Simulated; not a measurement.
In plane-wave PAW LDA, Al in the fcc (Cu type) structure (Fm-3m) relaxes to a = 3.983 Å. Al has 12 nearest neighbours from 2.82 Å (cuboctahedral).

Electronic character: metallic (no gap).

The bulk modulus is 830 kbar. The relaxed-ion elastic constants in GPa are C11 = 122, C12 = 65.1, C44 = 36.1. The elastic constants imply a Debye temperature near 452 K.

Measured, for comparison: a (Å) 4.018 [static lattice; 0 K; as given in Daniel Mejia-Rodriguez, S. B. Trickey, Physical review. B. (2018), arXiv:1807.09216] against 3.983; B₀ (GPa) 80.8 [static lattice; 0 K; as given in H. Levämäki, M. P. J. Punkkinen, K. Kokko et al., Physical Review B (2014), arXiv:1402.3671] against 83.0; C11 (GPa) 114 [0 K or low temperature; 0 K; as given in Changle Li, Song Lu, Levente Vitos, Scripta Materialia (2021), arXiv:2102.01972] against 122. The calculation is for a static lattice.

Symmetry was held in the LDA relaxation. As this level gives no gap, shear constants depend on the k-mesh and smearing (Fermi–Dirac, 0.1 eV here).

Potentials: the earlier of the program's two PAW sets. The files were generated under PBE; for other functionals the program regenerates the frozen cores, and for LDA and PBEsol the local potential too.
